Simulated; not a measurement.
In LDA in a plane-wave PAW code, CuI in the zinc blende structure (F-43m) relaxes to a = 5.862 Å. Cu has 4 nearest neighbours from 2.54 Å (tetrahedral); I has 4 nearest neighbours from 2.54 Å (tetrahedral). Against the elements it lies at -0.11 eV/atom, with no fitted shifts.

The Kohn–Sham gap is 1.22 eV (direct). The valence maximum lies at Γ and the conduction minimum at Γ. Electrons at the band edge weigh 0.14 mₑ (isotropic).

Without the LO–TO term the highest mode at Γ lies at 169 cm⁻¹.

Measured, for comparison: gap (eV) 3.12 [temperature not stated; as given in arXiv:2211.14644] against 1.22 (no spin–orbit coupling); a (Å) 6.053 [temperature not stated; as given in arXiv:2305.18931] against 5.862; ΔH_f (eV/atom) -0.35 [room temperature; 298 K; as given in Amanda Wang, Ryan Kingsbury, Matthew McDermott et al., Scientific Reports (2021), doi:10.1038/s41598-021-94550-5] against -0.11. The calculation is for a static lattice.

The LDA relaxation kept the symmetry of its start. No spin polarisation was allowed. Point labels and valley counts follow the cell and symmetry of the run, lower than the named group. The references are the lowest solids computed at this level, not always the standard phases. Spin–orbit coupling is left out wherever it is not named.

Potentials: the later of the program's two PAW sets.
